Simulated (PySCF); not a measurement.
# [NH4]+ (ammonium): levels of theory compared

Wanted: a comparison of 6 runs (B3LYP/STO-3G, PBE/STO-3G, SVWN5/STO-3G, MP2/STO-3G, BCCD(T)/STO-3G, QCISD(T)/STO-3G) of [NH4]+ (ammonium). The job is set up through a Python script.

The results are computed with PySCF 2.14.0.

15 further runs of the same task are left out: 2 that didn't finish, 13 set aside as unsound or not needed.

**Experimental background.**

The rotational data for the gas-phase ion belong to the deuterated isotopologue $\mathrm{NH_3D^+}$, a prolate symmetric top. Its ground-state constant is $B_0 = 131412.1315 \pm 0.013$ MHz ($1\sigma$), from millimetre-wave action spectroscopy of ions in a 4 K trap, fitted together with earlier ro-vibrational data [2]. The $J_K = 1_0$–$0_0$ frequency, equal to $2B_0 - 4D_J$, is $262817 \pm 6$ MHz ($3\sigma$), derived from infrared laser spectra, in a discharge, of the isotopologue's $\nu_4$ band, which is an N–H stretch and not the bend that carries this label in $\mathrm{NH_4^+}$ [1]. Zero-point motion places $B_0$ slightly below the equilibrium constant.

The vibrational values come from infrared spectra of ions in ices. The $\nu_4$ bend lies near 1450 cm$^{-1}$ in unphotolysed HNCO/NH$_3$ ice warmed to 120 K [4], near 1475 cm$^{-1}$ in photolysed H$_2$O/CO$_2$/NH$_3$/O$_2$ ices at 160 K [4], and near 1490 cm$^{-1}$ in ion-irradiated H$_2$O:NH$_3$:CO ice at 13 K [3]. Differences in matrix, counterion and temperature may explain the spread. A broad feature at 3000 cm$^{-1}$ in the HNCO/NH$_3$ ice is assigned to $\nu_1$, following earlier literature, and blends with overtones and combinations [4]. That stretch is infrared-inactive in the free tetrahedral ion, so the feature is a doubtful measure of its frequency.

Sources

[1] "Improved determination of the 1(0)-0(0) rotational frequency of NH3D+ from the high resolution spectrum of the v4 infrared band" (2013, arXiv:1306.3792)
[2] "Laboratory rotational ground state transitions of NH$_3$D$^+$ and CF$^+$" (2016, arXiv:1607.02369)
[3] "Radiolysis of ammonia-containing ices by energetic, heavy and highly charged ions inside dense astrophysical environments" (2009, arXiv:0910.3595)
[4] "Origin of the 6.85 micron band near young stellar objects: The ammonium ion (NH4+) revisited" (2002, arXiv:astro-ph/0212230)

This is context; the session makes no direct comparison.

## (1) The molecule

[NH4]+: 5 atoms, total charge +1, spin state singlet. As SMILES, `[NH4+]`. The N1–H5 distance was set to 2.252 Å, away from the relaxed value. At this shape a bond of the SMILES string is far longer than usual.

Bond lengths: N1–H2 1.024 Å, N1–H3 1.024 Å, N1–H4 1.024 Å. Angles: H2–N1–H3 109.5°, H2–N1–H4 109.5°, H3–N1–H4 109.5°.

## (2) The energy at B3LYP/STO-3G (run 1)

File calc.py:

```python
from pyscf import gto, dft

mol = gto.M(
    atom='''
N   -0.594190  -1.038169   0.279105
H   -0.140870  -1.486039   1.080115
H   -1.566630  -0.821999   0.514315
H   -0.570260  -1.671639  -0.524545
H    0.495160   0.865130  -0.232580
''',
    verbose=3,
    spin=0,
    basis='sto-3g',
    charge=1,
    max_memory=1860,
)

mf = dft.RKS(mol)
mf.xc = 'b3lyp'
mf.grids.level = 5
mf.conv_tol = 1e-10
mf.kernel()
if not mf.converged:
    mf = mf.newton().run(mf.mo_coeff, mf.mo_occ)

energy = mf.e_tot
print('Final energy', energy)
```

Launch:

```bash
$ OMP_NUM_THREADS=1 python calc.py
```

Output:

```text
converged SCF energy = -55.9754831462699
Final energy -55.97548314626993
```

Run time: 1.6 s. Hardware: 1 thread of Arm Neoverse V2, shared host; peak memory 0.16 GiB.

## (3) The energy at PBE/STO-3G (run 2)

File input.py:

```python
from pyscf import gto, dft

molecule = gto.M(
    atom='''
N     -0.594190    -1.038169     0.279105
H     -0.140870    -1.486039     1.080115
H     -1.566630    -0.821999     0.514315
H     -0.570260    -1.671639    -0.524545
H      0.495160     0.865130    -0.232580
''',
    charge=1,
    basis='sto-3g',
    verbose=3,
    max_memory=1860,
)

ks = dft.RKS(molecule)
ks.xc = 'pbe'
ks.conv_tol = 1e-10
ks.grids.level = 5
ks.kernel()
if not ks.converged:
    ks = ks.newton().run(ks.mo_coeff, ks.mo_occ)

e_final = ks.e_tot
print('Final energy', e_final)
```

Launch:

```bash
$ OMP_NUM_THREADS=1 python input.py
```

Output:

```text
converged SCF energy = -55.9159287506813
Final energy -55.91592875068125
```

Run time: 1.9 s. Hardware: 1 thread of Arm Neoverse V2, shared host; peak memory 0.15 GiB.

Runs 3 to 5 aren't shown in full; the table further down has their settings and results.

## (4) The energy at QCISD(T)/STO-3G (run 6)

File input.py:

```python
from pyscf import gto, cc

system = gto.Mole()
system.atom = '''
N     -0.594190    -1.038169     0.279105
H     -0.140870    -1.486039     1.080115
H     -1.566630    -0.821999     0.514315
H     -0.570260    -1.671639    -0.524545
H      0.495160     0.865130    -0.232580
'''
system.basis = 'sto-3g'
system.verbose = 3
system.charge = 1
system.max_memory = 1860
system.build()

mf = system.RHF()
mf.conv_tol = 1e-10
mf.kernel()
if not mf.converged:
    mf = mf.newton().run(mf.mo_coeff, mf.mo_occ)

mycc = cc.QCISD(mf, frozen=1)
mycc.kernel()
e_t = mycc.qcisd_t()
etot = mycc.e_tot + e_t
print('Final energy', etot)
```

Launch:

```bash
$ OMP_NUM_THREADS=1 python input.py
```

Output:

```text
converged SCF energy = -55.5833651513235
E(QCISD) = -55.73582972011474  E_corr = -0.1524645687912449
QCISD(T) correction = -0.00144680286045949
Final energy -55.7372765229752
```

It took 0.62 s on 1 thread of Arm Neoverse V2, shared host; peak memory 0.12 GiB.

## (5) The series

```
run            level  integration grid  frozen core orbitals  energy (Eh)  HOMO energy (eV)  LUMO energy (eV)  HOMO–LUMO gap (eV)  wall time
  1     B3LYP/STO-3G                 5                     –   -55.975483            -15.44            -11.23                4.21      1.6 s
  2       PBE/STO-3G                 5                     –   -55.915929            -14.52            -11.84                2.68      1.9 s
  3     SVWN5/STO-3G                 5                     –   -55.494226            -14.24            -11.46                2.79      1.4 s
  4       MP2/STO-3G                 –                     1   -55.682249            -18.01             -7.48               10.53     0.56 s
  5   BCCD(T)/STO-3G                 –                     1   -55.736846                 –                 –                   –     0.76 s
  6  QCISD(T)/STO-3G                 –                     1   -55.737277            -18.01             -7.48               10.53     0.62 s
```

## (6) Results

```
                                         quantity         value
                              run 6: total energy  -55.73728 Eh
       run 6: HOMO energy (Hartree–Fock orbitals)     -18.01 eV
       run 6: LUMO energy (Hartree–Fock orbitals)      -7.48 eV
     run 6: HOMO–LUMO gap (Hartree–Fock orbitals)      10.53 eV
run 6: correlation energy (1 core orbital frozen)    -153.9 mEh
                            run 6: (T) correction     -1.45 mEh
                             run 6: T1 diagnostic         0.113
```

What this shows: Over runs 1, 2, 3 the HOMO–LUMO gap runs from 2.68 eV (PBE/STO-3G) to 4.21 eV (B3LYP/STO-3G). Totals of different functionals can't be ranked against each other. In run 6 the T1 diagnostic is large, so a single reference may not serve. In runs 1, 2, 3, 4, 5, 6 the basis is minimal, so the values are rough. All runs together took 6.8 s, the longest 1.9 s.
